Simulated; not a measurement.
Task: Li2Se (anti-fluorite, Fm-3m) is relaxed with DFT-PBE with PAW potentials. What lattice parameters of the conventional cell result?

Result: a = 6.006 Å.

Task: Is it a metal or does it have a gap at this level?

Result: A gap of 2.98 eV, indirect.

Measured, for comparison: a (Å) 6.002 [temperature not stated; as given in Syrotyuk, Shved, Condensed Matter Physics (2015), arXiv:1510.06546] against 6.006. The calculation is for a static lattice.

The cell was relaxed with PBE under the symmetry of its start. Spin–orbit coupling is left out wherever it is not named.

Potentials: the later of the program's two PAW sets.
